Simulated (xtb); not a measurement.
**BH (SMILES [BH]) at GFN2-xTB**

Wanted: a geometry optimisation of BH. 

The results are computed with xtb 6.7.1 later snapshot.

1 further run of the same task is left out (set aside as unsound or not needed).

**Experimental background.**

Huber and Herzberg, Constants of Diatomic Molecules quotes, for the gas: bond length 1.2324 Å.

How close the calculation comes is told below.

### 1 The system as given

BH has 2 atoms, charge 0, and is taken as a singlet. SMILES: `[BH]`. The bond length is the measured one. The run starts from this shape.

Bond lengths: B1–H2 1.232 Å.

### 2 A geometry optimisation at GFN2-xTB

The input, start.xyz:

```xyz
2
BH
B      0.00000000     0.00000000     0.00000000
H      0.00000000     0.00000000     1.23240000
```

Launch:

```sh
xtb start.xyz --gfn 2 -o vtight > start.out
```

The program printed:

```text
* xtb version 6.7.1
[...]
          :  # basis functions                   5          :
[...]
          :  # electrons                         4          :
[...]
          :  Hamiltonian                  GFN2-xTB          :
[...]
          :  net charge                          0          :
          :  unpaired electrons                  0          :
[...]
   *** convergence criteria satisfied after 8 iterations ***
[...]
   *** GEOMETRY OPTIMIZATION CONVERGED AFTER 5 ITERATIONS ***
[...]
   *** convergence criteria satisfied after 3 iterations ***
[...]
         ::                     SUMMARY                     ::
         :::::::::::::::::::::::::::::::::::::::::::::::::::::
         :: total energy              -1.563986097274 Eh    ::
         :: gradient norm              0.000072404897 Eh/a0 ::
         :: HOMO-LUMO gap              1.471304661355 eV    ::
         ::.................................................::
         :: SCC energy                -1.576117258955 Eh    ::
         :: -> isotropic ES            0.002273819660 Eh    ::
         :: -> anisotropic ES         -0.001265745089 Eh    ::
         :: -> anisotropic XC         -0.006531334258 Eh    ::
         :: -> dispersion             -0.000255912715 Eh    ::
         :: repulsion energy           0.012131161680 Eh    ::
         :: add. restraining           0.000000000000 Eh    ::
         :: total charge              -0.000000000001 e     ::
         :::::::::::::::::::::::::::::::::::::::::::::::::::::
[...]
         2        2.0000           -0.3372269              -9.1764 (HOMO)
         3                         -0.2831575              -7.7051 (LUMO)
[...]
     #   Z          covCN         q      C6AA      α(0)
     1   5          0.941     0.154    59.095    16.171
     2   1          0.941    -0.154     7.897     4.393
[...]
     #   Z sym  total        # sym  WBO       # sym  WBO       # sym  WBO
 ---------------------------------------------------------------------------
     1   5      0.976 --     2      0.976
     2   1      0.976 --     1      0.976
 ---------------------------------------------------------------------------
[...]
molecular dipole:
                 x           y           z       tot (Debye)
 q only:        0.000       0.000      -0.339
   full:       -0.000       0.000       0.640       1.626
molecular quadrupole (traceless):
[...]
          | TOTAL ENERGY               -1.563986097274 Eh   |
          | GRADIENT NORM               0.000072404897 Eh/α |
          | HOMO-LUMO GAP               1.471304661355 eV   |
           -------------------------------------------------
[...]
```

Standard error:

```text
normal termination of xtb
```

It also wrote xtbopt.xyz:

```text
2
 energy: -1.563986097274 gnorm: 0.000072404897 xtb: 6.7.1
B            0.00000000000000        0.00000000000000        0.03373603747497
H            0.00000000000000        0.00000000000000        1.19866396252503
```

Wall time 0.03 s (1 thread of Arm Neoverse N1, shared host).

Step by step:

```csv
step,energy from the first frame kept (eV)
0,0.0000
1,-0.0460
2,-0.0488
3,-0.0490
4,-0.0490
```

After the run. Bond lengths: B1–H2 1.165 Å.

### 3 What came out

Level: GFN2-xTB.

| quantity | value |
| --- | --- |
| total energy at the end | -1.56399 Eh |
| dipole moment | 1.63 D |
| HOMO energy | -9.18 eV |
| LUMO energy | -7.71 eV |
| HOMO–LUMO gap | 1.47 eV |
| bond length | 1.165 Å |
| dispersion energy | -0.67 kJ/mol |
| mean polarisability (D4 model) | 20.6 bohr³ |

At the final geometry: Bond lengths: B1–H2 1.165 Å. The optimisation took 5 steps and changed the energy by -0.049 eV. Experiment gives 1.232 Å for the bond length (Huber and Herzberg, Constants of Diatomic Molecules), so the computed value is 0.067 Å (5 %) too low.
